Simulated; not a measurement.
## How the band gap of chalcopyrite ZnSnSb2 (structure not from a measured cell) moves with the method

The reference, 0.4 eV (measured, temperature not stated, no zero-point or thermal correction; as tabulated in Kim et al. (2020), doi:10.1038/s41597-020-00723-8), is not set against levels without spin–orbit coupling, which matters for this solid.

```tsv
level (code)	value (eV)
LDA	0.00
PBEsol+SOC	0.00
r²SCAN+SOC	0.04 (direct)
```

Computed values are for a static lattice. Spin–orbit coupling is included only where a level's name says +SOC; with heavier elements it mostly lowers gaps and can invert bands. A gap of zero means that the bands touch or overlap; how far they overlap is not shown.  Values are at the PBEsol cell. Cutoffs and k meshes differ between the levels. The program's density-functional and Hartree–Fock values are scalar-relativistic unless marked +SOC, with PAW data made under PBE.

The program is a first-principles code.
